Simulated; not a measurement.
**TaAl3: computed property card**

TaAl₃:
```xyz
4
Lattice="-1.8980 1.8980 4.2203 1.8980 -1.8980 4.2203 1.8980 1.8980 -4.2203" Properties=species:S:1:pos:R:3 pbc="T T T"
Ta     0.0000     0.0000     0.0000
Al     0.0000     0.0000     4.2203
Al     0.0000     1.8980     2.1101
Al     1.8980     0.0000     2.1101
```

Space group I4/mmm (No. 139); conventional cell a = b = 3.7959 Å, c = 8.4406 Å, α = β = γ = 90.00°.

Method: LDA (plane waves, PAW). Geometry: relaxed at this level of theory. Other levels are named where they apply.

### Cell and energy

```yaml
volume_per_atom: 15.20 Å³
density: 7.15 g/cm³
Formation energy from the elements (no fitted shifts): -0.33 eV/atom
```

### Electronic structure

```yaml
electronic_character: metallic (no gap)
Density of states at the Fermi level: 0.16 states/eV per atom (mean over ±0.08 eV)
```

### Mechanics

```yaml
Bulk modulus (Birch–Murnaghan fit): 144 GPa
Pressure derivative B′: 4.1
```

### Phonons

```yaml
highest_zone_centre_frequency: 364 cm⁻¹
zone_centre_stability: no imaginary mode at Γ
```

Measured values beside these (the calculation is for a static lattice, so differences also hold thermal and zero-point effects unless the basis says static lattice):

| quantity | measured | LDA | basis and source |
|---|---|---|---|
| ΔH_f (eV/atom) | -0.31 | -0.33 | room temperature; 298 K; as given in Amanda Wang, Ryan Kingsbury, Matthew McDermott et al., Scientific Reports (2021), doi:10.1038/s41598-021-94550-5 |

The first step of the workflow began from a Materials Project structure, measured or hypothetical; the Crystallography Open Database files this formula in space group No. 139, but the cells were not matched. Whether it is the stable phase at ambient conditions was not checked. The LDA relaxation kept the symmetry of its start. No spin polarisation was allowed. As this level gives no gap, phonon frequencies hold no LO–TO term and depend on the k-mesh and smearing (Fermi–Dirac, 0.1 eV here). Axis ratios of metals converge slowly with the k-mesh, so a and c are less sure than the volume. The references are the lowest solids computed at this level, not always the standard phases. Spin–orbit coupling is left out wherever it is not named.

Potentials: the later of the program's two PAW sets.
